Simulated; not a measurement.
# BH3+ (doublet): correlated methods under varied settings at distance B1–H3 = 0.942 Å

What do other methods and options give for BH3+ (doublet) at this geometry, and how long do they take?

The runs use an electronic-structure code, Gaussian basis; the settings change from run to run.

20 further runs of the same task are left out: 1 for a mislabelled method, 1 for a known fault of the program, 15 that didn't finish, 3 set aside as unsound or not needed.

## Step 1: The system

The geometry derives from a PBE0/def2-TZVP stationary point (not a proven minimum). One bond is set to the value named and the two fragments are kept rigid.

4 atoms, charge 1, spin multiplicity 2.

Atoms are counted from 1 here; the program's logs count them from 0.

Bond lengths: B1–H2 1.276 Å, B1–H3 0.942 Å, B1–H4 1.276 Å. Angles: H2–B1–H3 145.8°, H2–B1–H4 68.5°, H3–B1–H4 145.8°.

Coordinates:

```xyz
4

B     0.00000    0.00000    0.08506
H     0.00000    0.71778   -0.96969
H     0.00000    0.00000    1.02706
H     0.00000   -0.71778   -0.96969
```

## Step 2: HF/6-31++G**

Input file in.yaml:

```yaml
crystal:
  periodic: [false, false, false]
  atoms:
    - {symbol: B, position_ang: [0.000000, 0.000000, 0.085058]}
    - {symbol: H, position_ang: [0.000000, 0.717784, -0.969688]}
    - {symbol: H, position_ang: [0.000000, 0.000000, 1.027058]}
    - {symbol: H, position_ang: [0.000000, -0.717784, -0.969688]}
basis:
  gaussian: {orbitals: "6-31++G**"}
total_charge: 1
magnetization: {spin_polarized: true, initial_magnetization: 1}
hamiltonian: {xc: hf}
output: {orbitals: {seedname: orbitals}}
```

Launch:

```
dft run in.yaml --threads 1 --pin off --events-out ev --progress --plain --max-ram 2393MiB
```

The log of the run:

```text
Functional definition: HF
  name "HF"
  cite "Fock, Z. Phys. 61, 126 (1930) doi:10.1007/BF01340294"
  parent pbe
  exchange = exact_x
  correlation = 0
415 factors; their error is unknown
mean field evaluation 1: about -705.2472 eV, gradient 8.8e0 eV
mean field evaluation 2: about -705.7818 eV, gradient 2.1e0 eV
mean field evaluation 4: about -705.8276 eV, gradient 2.2e-1 eV
mean field evaluation 8: about -705.8246 eV, gradient 1.1e-4 eV
mean field -705.82456283 eV, -25.9385742590 hartree, gradient 9.7e-6 eV, S^2 0.756586; 0 other end points of the search recorded, 0 dependent functions left out
reference -705.82456283 eV, -25.9385742590 hartree; 4, 3 occupied and 33, 34 virtual orbitals, 415 factors
Total energy: -705.82456283 eV, -25.9385742590 hartree
```

Wall time 0.09 s (1 thread of Arm Neoverse V2, shared host).

From the report: ⟨S²⟩ of the determinant 0.757 (pure doublet: 0.75).

## Step 3: BCCD/aug-cc-pVDZ

Edit in.yaml of step 2 so:

```diff
@@ -8,6 +8,6 @@
 basis:
-  gaussian: {orbitals: "6-31++G**"}
+  gaussian: {orbitals: aug-cc-pVDZ}
 total_charge: 1
 magnetization: {spin_polarized: true, initial_magnetization: 1}
-hamiltonian: {xc: hf}
-output: {orbitals: {seedname: orbitals}}
+hamiltonian: {xc: {name: PBE}}
+correlation: {method: bccd, electrons: all}
```

The command is unchanged.

The log of the run, shortened:

```text
Functional definition: PBE
  name "PBE"
  cite "Perdew, Burke & Ernzerhof, Phys. Rev. Lett. 77, 3865 (1996) doi:10.1103/PhysRevLett.77.3865"
  parent pbe
[...]
480 factors; integrals over basis functions are off by at most 1.4e-3 eV
[...]
mean field -709.26932927 eV, -26.0651670905 hartree, gradient 5.6e-6 eV, S^2 0.752511; 0 other end points of the search recorded, 0 dependent functions left out
reference -705.66121996 eV, -25.9325715193 hartree; 4, 3 occupied and 46, 47 virtual orbitals, 480 factors
second order -2.00443869 eV of doubles, -0.11609364 eV of singles
cycle   1  -2.50890959 eV  change   -3.9e-1 eV  update   3.9e-2
[...]
cycle   8  -2.64489390 eV  change    3.6e-6 eV  update   6.4e-6
Total energy: -708.30611386 eV, -26.0297695773 hartree
```

It took 1.2 s on 1 thread of Arm Neoverse V2, shared host.

From the report: ⟨S²⟩ of the determinant 0.753 (pure doublet: 0.75); correlation -2.6449 eV; largest double amplitude 0.04.

## Step 4: NEVPT4(SD)(5,8)/6-31G*

Input file in.yaml:

```yaml
crystal:
  periodic: [false, false, false]
  atoms:
    - {symbol: B, position_ang: [0.000000, 0.000000, 0.085058]}
    - {symbol: H, position_ang: [0.000000, 0.717784, -0.969688]}
    - {symbol: H, position_ang: [0.000000, 0.000000, 1.027058]}
    - {symbol: H, position_ang: [0.000000, -0.717784, -0.969688]}
basis:
  gaussian: {orbitals: "6-31G*", fitting: {mean_field: def2-universal-jkfit}}
total_charge: 1
magnetization: {spin_polarized: false, initial_magnetization: 1}
correlation: {method: fic_nevpt4_sd, electrons: valence, active_space: {window: {electrons: 5, orbitals: 8}}}
scf: {lower_state_search: full}
```

The command is unchanged.

The log of the run:

```text
Functional definition: HF
  name "HF"
  cite "Fock, Z. Phys. 61, 126 (1930) doi:10.1007/BF01340294"
  parent pbe
  exchange = exact_x
  correlation = 0
129 factors; integrals over basis functions are off by at most 6.5e-2 eV
mean field evaluation 1: about -705.1251 eV, gradient 9.5e0 eV
mean field evaluation 2: about -705.5121 eV, gradient 2.1e0 eV
mean field evaluation 4: about -705.5342 eV, gradient 5.0e-2 eV
mean field evaluation 8: about -658.2974 eV, gradient 2.6e1 eV
mean field evaluation 16: about -705.5342 eV, gradient 1.3e-6 eV
mean field -705.53419673 eV, -25.9279035015 hartree, gradient 9.0e-7 eV, S^2 0.750000; 3 other end points of the search recorded, 0 dependent functions left out
reference -705.53419673 eV, -25.9279035015 hartree; 4, 3 occupied and 17, 18 virtual orbitals, 129 factors
state -706.92531466 eV, -25.9790261425 hartree
state -706.92531466 eV, -25.9790261425 hartree; corrected -707.62932566 eV, -26.0048980695 hartree
Total energy: -707.62932566 eV, -26.0048980695 hartree
```

Run time: 1.8 s. Hardware: 1 thread of Arm Neoverse V2, shared host.

From the report: 442 determinants; active occupations 1.98, 1.97, 1.00, 0.02, 0.02, 0.01, 0.01, 0.00.

## Step 5: CCSDT on UHF/aug-cc-pVDZ

Input file in.yaml:

```yaml
crystal:
  periodic: [false, false, false]
  atoms:
    - {symbol: B, position_ang: [0.000000, 0.000000, 0.085058]}
    - {symbol: H, position_ang: [0.000000, 0.717784, -0.969688]}
    - {symbol: H, position_ang: [0.000000, 0.000000, 1.027058]}
    - {symbol: H, position_ang: [0.000000, -0.717784, -0.969688]}
basis:
  gaussian: {orbitals: aug-cc-pVDZ}
total_charge: 1
magnetization: {spin_polarized: true, initial_magnetization: 1}
correlation: {method: ccsdt, electrons: valence}
scf: {lower_state_search: light}
output: {forces: true}
```

Same command.

The log of the run, shortened:

```text
Functional definition: HF
  name "HF"
  cite "Fock, Z. Phys. 61, 126 (1930) doi:10.1007/BF01340294"
  parent pbe
[...]
805 factors; integrals over basis functions are off by at most 1.8e-7 eV
[...]
mean field -705.81925129 eV, -25.9383790633 hartree, gradient 2.6e-6 eV, S^2 0.759108; 0 other end points of the search recorded, 0 dependent functions left out
1 core orbitals not correlated: weight in the atoms' cores, before any rotation towards them, 1.000 or more for the frozen orbitals, at most 0.000 for the correlated occupied ones
reference -705.81925129 eV, -25.9383790633 hartree; 3, 2 occupied and 46, 47 virtual orbitals, 805 factors
second order -1.87187199 eV of doubles, -0.00000000 eV of singles
cycle   1  -2.27089613 eV  change   -4.0e-1 eV  update   4.5e-2
[...]
cycle  12  -2.47320277 eV  change   -3.8e-8 eV  update   2.6e-7
[...]
Total energy: -708.29245405 eV, -26.0292675885 hartree
Atom 0 at     0.000000     0.000000     0.085058 Å, force    -0.000000     0.000000   -12.253367 eV/Å
Atom 1 at     0.000000     0.717784    -0.969688 Å, force     0.000000     0.057971    -0.083072 eV/Å
Atom 2 at     0.000000     0.000000     1.027058 Å, force     0.000000    -0.000000    12.419512 eV/Å
Atom 3 at     0.000000    -0.717784    -0.969688 Å, force     0.000000    -0.057971    -0.083072 eV/Å
Dipole moment:    -0.000000    -0.000000    -0.239456 e Å
```

Wall time 34 s (1 thread of Arm Neoverse V2, shared host); peak memory 0.62 GiB.

From the report: ⟨S²⟩ of the determinant 0.759 (pure doublet: 0.75); correlation -2.4732 eV; T1 0.009; largest double amplitude 0.05.

## Step 6: CCSDT(Q)/B/6-31++G**

Input file in.yaml:

```yaml
crystal:
  periodic: [false, false, false]
  atoms:
    - {symbol: B, position_ang: [0.000000, 0.000000, 0.085058]}
    - {symbol: H, position_ang: [0.000000, 0.717784, -0.969688]}
    - {symbol: H, position_ang: [0.000000, 0.000000, 1.027058]}
    - {symbol: H, position_ang: [0.000000, -0.717784, -0.969688]}
basis:
  gaussian: {orbitals: "6-31++G**"}
total_charge: 1
magnetization: {spin_polarized: false, initial_magnetization: 1}
hamiltonian: {xc: {name: B3LYP}}
correlation: {method: ccsdt_q_b, electrons: all}
output: {forces: true}
```

The command is unchanged.

The log of the run, shortened:

```text
Functional definition: B3LYP
  name "B3LYP"
  cite "Stephens, Devlin, Chabalowski & Frisch, J. Phys. Chem. 98, 11623 (1994) doi:10.1021/j100096a001"
  cite "Becke, Phys. Rev. A 38, 3098 (1988) doi:10.1103/PhysRevA.38.3098"
  cite "Lee, Yang & Parr, Phys. Rev. B 37, 785 (1988) doi:10.1103/PhysRevB.37.785"
  cite "Vosko, Wilk & Nusair, Can. J. Phys. 58, 1200 (1980) doi:10.1139/p80-159"
[...]
614 factors; integrals over basis functions are off by at most 2.0e-7 eV
[...]
mean field -711.10179998 eV, -26.1325091471 hartree, gradient 9.7e-6 eV, S^2 0.750000; 0 other end points of the search recorded, 0 dependent functions left out
[...]
reference -705.63980494 eV, -25.9317845318 hartree; 4, 3 occupied and 33, 34 virtual orbitals, 614 factors
second order -2.14500636 eV of doubles, -0.13572540 eV of singles
cycle   1  -2.63394065 eV  change   -3.5e-1 eV  update   3.8e-2
[...]
cycle  11  -2.79606189 eV  change   -2.6e-7 eV  update   5.1e-7
perturbative correction -0.00040498 eV, -0.0000148827 hartree
[...]
Total energy: -708.43627181 eV, -26.0345527937 hartree
Atom 0 at     0.000000     0.000000     0.085058 Å, force     0.000000    -0.000000   -12.374961 eV/Å
Atom 1 at     0.000000     0.717784    -0.969688 Å, force    -0.000000    -0.128166     0.313110 eV/Å
Atom 2 at     0.000000     0.000000     1.027058 Å, force    -0.000000    -0.000000    11.748740 eV/Å
Atom 3 at     0.000000    -0.717784    -0.969688 Å, force     0.000000     0.128166     0.313110 eV/Å
Dipole moment:    -0.000000    -0.000000    -0.238771 e Å
```

Wall time 51 s (1 thread of Arm Neoverse V2, shared host); peak memory 0.98 GiB.

From the report: correlation -2.7965 eV; T1 0.014; largest double amplitude 0.04. The orbitals are Kohn-Sham ones, so correlation energy and T1 don't compare with those on Hartree-Fock orbitals.

## Step 7: All runs side by side

Where basis and cores are those of an earlier FCI/aug-cc-pVDZ run (-708.2927 eV), and the state is the same kind, the miss against it is given.

| level | correlated | functions | energy (eV) | from FCI (meV) | time |
| --- | --- | --- | --- | --- | --- |
| HF/6-31++G** |  | 37 | -705.8246 |  | 0.09 s |
| BCCD/aug-cc-pVDZ (on PBE orbitals) | all | 50 | -708.3061 |  | 1.2 s |
| NEVPT4(SD)(5,8)/6-31G* | valence | 21 | -707.6293 |  | 1.8 s |
| CCSDT on UHF/aug-cc-pVDZ | valence | 50 | -708.2925 | 0.3 | 34 s |
| CCSDT(Q)/B/6-31++G** (on B3LYP orbitals) | all | 37 | -708.4363 |  | 51 s |

## Step 8: Outcome

| quantity | value |
| --- | --- |
| runs | 5 |
| quickest | HF/6-31++G**, 0.09 s |
| slowest | CCSDT(Q)/B/6-31++G** (on B3LYP orbitals), 51 s |

**Reading.** Total energies in different bases, with other cores or another treatment of relativity can't be set against each other. CCSDT(Q)/B/6-31++G** (on B3LYP orbitals) took 562 times as long as HF/6-31++G**; the jobs differ in more than the method.
